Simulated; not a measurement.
**SiN₂H₅ radical: single points with varied inputs**

How do the results and run time of SiN₂H₅ radical respond when the settings are drawn wide?

Computed with an electronic-structure code, Gaussian basis. Level: the settings change from run to run.

**1. The geometry**

An earlier PBE0-D4 in a triple-zeta def2 set relaxation fixed the geometry.

SMILES `[NH][SiH2]N`, 8 atoms, charge 0, spin multiplicity 2.

Atoms are counted from 1 here; the program's logs count them from 0.

Bond lengths: N1–Si2 1.751 Å, N1–H4 1.023 Å, Si2–N3 1.706 Å, Si2–H5 1.490 Å, Si2–H6 1.490 Å, N3–H7 1.007 Å, N3–H8 1.007 Å. Angles: Si2–N1–H4 112.5°, N1–Si2–N3 115.2°, N1–Si2–H5 107.4°, N1–Si2–H6 107.4°, N3–Si2–H5 107.6°, N3–Si2–H6 107.6°, H5–Si2–H6 111.7°, Si2–N3–H7 120.3°, Si2–N3–H8 120.3°, H7–N3–H8 110.9°.

**2. RPA/cc-pVTZ-DK**

The input, in.yaml:

```yaml
crystal:
  periodic: [false, false, false]
  atoms:
    - {symbol: N, position_ang: [-1.539706, 0.534383, 0.421931]}
    - {symbol: Si, position_ang: [0.094198, 0.383717, -0.189789]}
    - {symbol: N, position_ang: [0.836161, -1.128117, 0.082235]}
    - {symbol: H, position_ang: [-1.943727, 1.456287, 0.236670]}
    - {symbol: H, position_ang: [0.040060, 0.600698, -1.662994]}
    - {symbol: H, position_ang: [0.921837, 1.420385, 0.488926]}
    - {symbol: H, position_ang: [1.138711, -1.386217, 1.007590]}
    - {symbol: H, position_ang: [0.544667, -1.938336, -0.440270]}
basis:
  gaussian: {orbitals: cc-pVTZ-DK}
magnetization: {spin_polarized: true, initial_magnetization: 1}
hamiltonian: {xc: {name: HF}}
correlation: {method: rpa}
```

On the command line:

```sh
$ dft run in.yaml --threads 2 --pin off --events-out ev --progress --plain --max-ram 32768MiB --backend cpu
```

Log:

```text
Functional definition: HF
  name "HF"
  cite "Fock, Z. Phys. 61, 126 (1930) doi:10.1007/BF01340294"
  parent pbe
  exchange = exact_x
  correlation = 0
938 factors; integrals over basis functions are off by at most 1.2e-3 eV
mean field evaluation 1: about -10919.3835 eV, gradient 2.9e1 eV
mean field evaluation 2: about -10919.3963 eV, gradient 2.9e1 eV
mean field evaluation 4: about -10924.2074 eV, gradient 3.3e0 eV
mean field evaluation 8: about -10924.3897 eV, gradient 2.4e-1 eV
mean field evaluation 16: about -10923.6459 eV, gradient 6.5e0 eV
mean field evaluation 32: about -10924.3861 eV, gradient 1.1e0 eV
mean field -10924.39086282 eV, -401.4639593907 hartree, gradient 3.5e-6 eV, S^2 0.758902; 4 other end points of the search recorded, 0 dependent functions left out
7 core orbitals not correlated: weight in the atoms' cores, before any rotation towards them, 1.000 or more for the frozen orbitals, at most 0.000 for the correlated occupied ones
reference -10924.39086282 eV, -401.4639593907 hartree; 10, 9 occupied and 147, 148 virtual orbitals, 938 factors
Total energy: -10941.85882129 eV, -402.1058950242 hartree
Relativity: scalar
```

It took 7 s on 2 threads, shared host.

⟨S²⟩ 0.759.

**3. wB97X-V/def2-TZVPD**

Options: multiplicity 4, density fitting with def2-universal-jkfit.

in.yaml, as its differences from that of step 2:

```diff
@@ -12,5 +12,5 @@
 basis:
-  gaussian: {orbitals: cc-pVTZ-DK}
-magnetization: {spin_polarized: true, initial_magnetization: 1}
-hamiltonian: {xc: {name: HF}}
-correlation: {method: rpa}
+  gaussian: {orbitals: def2-TZVPD, fitting: {mean_field: def2-universal-jkfit}}
+magnetization: {spin_polarized: true, initial_magnetization: 3}
+hamiltonian: {xc: {name: wB97X-V}}
+output: {forces: true}
```

The command is unchanged.

Log:

```text
Functional definition: wB97X-V
  name "wB97X-V"
  cite "Mardirossian & Head-Gordon, Phys. Chem. Chem. Phys. 16, 9904 (2014) doi:10.1039/C3CP54374A"
  cite "Becke, J. Chem. Phys. 107, 8554 (1997) doi:10.1063/1.475007"
  cite "Vydrov & Van Voorhis, J. Chem. Phys. 133, 244103 (2010) doi:10.1063/1.3521275"
  parameter omega = 0.3/bohr
  parameter cx = 0.167
  parameter cx1 = 0.603
  parameter cx2 = 1.194
  parameter css0 = 0.556
  parameter css1 = -0.257
  parameter cos0 = 1.219
  parameter cos1 = -1.850
  parameter b = 6.0
  parameter c = 0.01
  exchange = spin_sum(e_x_unif_sr(omega)*poly(b97_u_x, 1 - cx, cx1, cx2)) + cx*exact_x_sr(omega) + exact_x_lr(omega)
  correlation = spin_sum(e_c_pw_same_spin*poly(b97_u_same, css0, css1))
      + integral(e_c_pw_opposite_spin*poly(b97_u_opposite, cos0, cos1)) + vv10(b, c)
372 factors; integrals over basis functions are off by at most 6.2e-1 eV
372 factors; integrals over basis functions are off by at most 8.4e-5 eV
mean field evaluation 1: about -10924.0181 eV, gradient 3.8e1 eV
mean field evaluation 2: about -10919.4508 eV, gradient 4.9e1 eV
mean field evaluation 4: about -10930.3887 eV, gradient 4.2e0 eV
mean field evaluation 8: about -10930.7030 eV, gradient 1.4e0 eV
mean field evaluation 16: about -10931.1572 eV, gradient 1.8e-4 eV
mean field evaluation 32: about -10931.0044 eV, gradient 2.1e0 eV
mean field -10931.15721329 eV, -401.7126181838 hartree, gradient 1.4e-5 eV, S^2 3.757693; 6 other end points of the search recorded, 0 dependent functions left out
the calculation of the forces begins
reference -10931.15721553 eV, -401.7126182663 hartree; 18, 15 occupied and 144, 147 virtual orbitals, 372 factors
Total energy: -10931.15721553 eV, -401.7126182663 hartree
Atom 0 at    -1.539706     0.534383     0.421931 Å, force    -0.039243    -0.659298     0.267223 eV/Å
Atom 1 at     0.094198     0.383717    -0.189789 Å, force    -1.139629     4.186891    -1.128362 eV/Å
Atom 2 at     0.836161    -1.128117     0.082235 Å, force    -0.294360    -0.867051     0.449742 eV/Å
Atom 3 at    -1.943727     1.456287     0.236670 Å, force     0.133971     0.082039    -0.086018 eV/Å
Atom 4 at     0.040060     0.600698    -1.662994 Å, force     0.164836    -0.120630     0.201623 eV/Å
Atom 5 at     0.921837     1.420385     0.488926 Å, force     0.025089    -0.250047    -0.138322 eV/Å
Atom 6 at     1.138711    -1.386217     1.007590 Å, force     1.329235    -0.485115     2.056033 eV/Å
Atom 7 at     0.544667    -1.938336    -0.440270 Å, force    -0.179898    -1.886790    -1.621920 eV/Å
Dipole moment:    -0.047825     0.595973    -0.207538 e Å
```

It took 18 s on 2 threads, shared host; peak memory 0.43 GiB.

Largest force 4.484 eV/Å, dipole 3.04 D, ⟨S²⟩ 3.758.

**4. BHLYP/def2-SVPD**

Set apart from the defaults: a grid of angular degree 47, finite nuclei.

in.yaml, as its differences from that of step 3:

```diff
@@ -12,5 +12,5 @@
 basis:
-  gaussian: {orbitals: def2-TZVPD, fitting: {mean_field: def2-universal-jkfit}}
-magnetization: {spin_polarized: true, initial_magnetization: 3}
-hamiltonian: {xc: {name: wB97X-V}}
+  gaussian: {orbitals: def2-SVPD, final_grid: {core_spheres: 20, valence_spheres: 16, degree: 47}, nuclear_model: gaussian}
+magnetization: {spin_polarized: true, initial_magnetization: 1}
+hamiltonian: {xc: {name: BHLYP}}
 output: {forces: true}
```

The command is unchanged.

Log:

```text
Functional definition: BHLYP
  name "BHLYP"
  cite "Becke, J. Chem. Phys. 98, 1372 (1993) doi:10.1063/1.464304"
  cite "Becke, Phys. Rev. A 38, 3098 (1988) doi:10.1103/PhysRevA.38.3098"
  cite "Lee, Yang & Parr, Phys. Rev. B 37, 785 (1988) doi:10.1103/PhysRevB.37.785"
  parameter a = 0.5
  exchange = (1 - a)*b88_x + a*exact_x
  correlation = lyp_c
1013 factors; integrals over basis functions are off by at most 1.3e-3 eV
mean field evaluation 1: about -10925.9164 eV, gradient 3.7e1 eV
mean field evaluation 2: about -10924.8671 eV, gradient 4.0e1 eV
mean field evaluation 4: about -10932.1010 eV, gradient 5.3e-1 eV
mean field evaluation 8: about -10932.1632 eV, gradient 1.4e-1 eV
mean field evaluation 16: about -10932.1634 eV, gradient 3.1e-4 eV
mean field -10932.16335639 eV, -401.7495932607 hartree, gradient 2.3e-5 eV, S^2 0.755033; 2 other end points of the search recorded, 0 dependent functions left out
the calculation of the forces begins
reference -10932.16352309 eV, -401.7495993871 hartree; 17, 16 occupied and 87, 88 virtual orbitals, 1013 factors
Total energy: -10932.16352309 eV, -401.7495993871 hartree
Atom 0 at    -1.539706     0.534383     0.421931 Å, force    -0.285429     0.299645     0.003057 eV/Å
Atom 1 at     0.094198     0.383717    -0.189789 Å, force     0.266807     0.364146    -0.248285 eV/Å
Atom 2 at     0.836161    -1.128117     0.082235 Å, force     0.052311    -0.419705     0.138633 eV/Å
Atom 3 at    -1.943727     1.456287     0.236670 Å, force     0.019590    -0.224835     0.077503 eV/Å
Atom 4 at     0.040060     0.600698    -1.662994 Å, force    -0.018503    -0.013194     0.149101 eV/Å
Atom 5 at     0.921837     1.420385     0.488926 Å, force    -0.103828    -0.092306    -0.058727 eV/Å
Atom 6 at     1.138711    -1.386217     1.007590 Å, force    -0.006049     0.005419    -0.129475 eV/Å
Atom 7 at     0.544667    -1.938336    -0.440270 Å, force     0.075101     0.080830     0.068192 eV/Å
Dipole moment:     0.074234     0.001921    -0.030833 e Å
```

It took 6.5 s on 2 threads, shared host.

Largest force 0.515 eV/Å, dipole 0.39 D, ⟨S²⟩ 0.755.

**5. SPW92/pcseg-2**

Set apart from the defaults: charge +1, multiplicity 1, a grid of angular degree 11.

in.yaml, as its differences from that of step 4:

```diff
@@ -12,5 +12,5 @@
 basis:
-  gaussian: {orbitals: def2-SVPD, final_grid: {core_spheres: 20, valence_spheres: 16, degree: 47}, nuclear_model: gaussian}
-magnetization: {spin_polarized: true, initial_magnetization: 1}
-hamiltonian: {xc: {name: BHLYP}}
+  gaussian: {orbitals: pcseg-2, final_grid: {core_spheres: 5, valence_spheres: 4, degree: 11}}
+total_charge: 1
+hamiltonian: {xc: {name: SPW92}}
 output: {forces: true}
```

Launched as before.

Log:

```text
Functional definition: SPW92
  name "SPW92"
  cite "Dirac, Proc. Camb. Phil. Soc. 26, 376 (1930) doi:10.1017/S0305004100016108"
  cite "Slater, Phys. Rev. 81, 385 (1951) doi:10.1103/PhysRev.81.385"
  cite "Perdew & Wang, Phys. Rev. B 45, 13244 (1992) doi:10.1103/PhysRevB.45.13244"
  exchange = slater_x
  correlation = pw_c
822 factors; their error is unknown
mean field evaluation 1: about -10831.8641 eV, gradient 1.4e2 eV
mean field evaluation 2: about -10604.4199 eV, gradient 2.5e2 eV
mean field evaluation 4: about -10850.9105 eV, gradient 8.7e1 eV
mean field evaluation 8: about -10851.1406 eV, gradient 6.9e1 eV
mean field evaluation 16: about -10872.9631 eV, gradient 2.0e0 eV
mean field evaluation 32: about -10872.9459 eV, gradient 2.0e-3 eV
mean field -10872.94591521 eV, -399.5733924366 hartree, gradient 2.9e-5 eV, S^2 0.000000; 4 other end points of the search recorded, 0 dependent functions left out
the calculation of the forces begins
reference -10872.94594805 eV, -399.5733936435 hartree; 16, 16 occupied and 148, 148 virtual orbitals, 822 factors
Total energy: -10872.94594805 eV, -399.5733936435 hartree
Atom 0 at    -1.539706     0.534383     0.421931 Å, force     1.437935    -0.507486     0.067326 eV/Å
Atom 1 at     0.094198     0.383717    -0.189789 Å, force    -0.274667    -0.373834     1.136894 eV/Å
Atom 2 at     0.836161    -1.128117     0.082235 Å, force    -0.835395     0.341253    -0.430904 eV/Å
Atom 3 at    -1.943727     1.456287     0.236670 Å, force    -0.712206     0.586621    -0.600762 eV/Å
Atom 4 at     0.040060     0.600698    -1.662994 Å, force    -0.091827     0.244085    -0.589124 eV/Å
Atom 5 at     0.921837     1.420385     0.488926 Å, force    -0.052997     0.579385     0.223731 eV/Å
Atom 6 at     1.138711    -1.386217     1.007590 Å, force     0.774737    -0.204349     0.569987 eV/Å
Atom 7 at     0.544667    -1.938336    -0.440270 Å, force    -0.245580    -0.665675    -0.377148 eV/Å
Dipole moment:     0.088526     0.133140    -0.110477 e Å
```

It took 4.2 s on 2 threads, shared host.

Largest force 1.526 eV/Å.

[end of part 1 of 2]
